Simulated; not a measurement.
# Phonon frequencies of one halide, zinc-blende CuI, at X and L

Method: HSE06 (plane waves, PAW). References are measured values at low temperature.

Values in cm⁻¹.

| solid | reference | HSE06 | error (%) |
|---|---|---|---|
| zinc-blende CuI (X LO) | 144 | 121 | -16.0 |
| zinc-blende CuI (L TO) | 135 | 127 | -5.9 |
| zinc-blende CuI (L LO) | 145 | 134 | -7.6 |
| zinc-blende CuI (L LA) | 103 | 103 | 0.0 |
| zinc-blende CuI (X TO) | 141 | 132 | -6.4 |
| zinc-blende CuI (X LA) | 124 | 120 | -3.2 |
| zinc-blende CuI (L TA) | 45 | 36 | -20 |
| zinc-blende CuI (X TA) | 49 | 49 | 0.0 |

Over these 8 values, all modes of the one compound, the mean error is -7.4 %, the mean absolute error 7.4 % (median 6.2 %), and the worst case zinc-blende CuI (L TA) at -20 %; the value is too low in 6 of 8 cases.

All these references are low-temperature values that still hold zero-point motion.

Spin–orbit coupling is left out, also for the solids with elements from indium on (zinc-blende CuI); its size isn't shown.

Differences are worked out from the printed values.

Each level is taken at its own relaxed cell. The program's density-functional and Hartree–Fock values are scalar-relativistic unless marked +SOC, with PAW data made under PBE.

The program's runs of these crystals have no spin polarisation.

Of the class's solids with a reference value and a result at some level, none was set aside. Solids without a released value at any level aren't counted. Layered and molecular crystals are counted apart.

References as tabulated in arXiv:2305.18931.
